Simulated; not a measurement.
System: rock-salt BaSe. Method: PBEsol+SOC (PAW).

Run with plane-wave cutoff 520 eV, 10×10×10 k mesh, Fermi–Dirac smearing 0.01 eV, PAW data made under PBE.

Energies at three volumes about the minimum:

| V (Å³/atom) | E − E_lowest (meV/atom) |
|---|---|
| 34.389 | 1.83 |
| 35.091 | 0.00 |
| 35.793 | 1.70 |

Problem. Fit a parabola by hand: where is the minimum, what lattice constant follows, and what is the bulk modulus?

Solution. Slopes: (0.00 − 1.83)/(35.091 − 34.389) = -2.607 and (1.70 − 0.00)/(35.793 − 35.091) = 2.422 meV/Å³. Curvature E″ = 2 × (2.422 − (-2.607))/(35.793 − 34.389) = 7.164 meV/Å⁶. From the middle of the first interval, the slope vanishes at V0 = 34.7400 − (-2.607)/7.164 = 35.104 Å³/atom. B = V0 E″ = 35.104 × 7.164 meV/Å³ × 0.1602 GPa per meV/Å³ = 40.3 GPa. With 8 atoms in the cube, a = (8 × 35.104)^(1/3) = 6.549 Å. The full Birch–Murnaghan fit to all volumes gives V0 = 35.091 Å³/atom and B0 = 40.3 GPa.

Measured, for comparison: lattice constant a 6.595 Å (room temperature, not corrected to a static lattice; as tabulated in Lucero et al. (2012), arXiv:1111.4515).
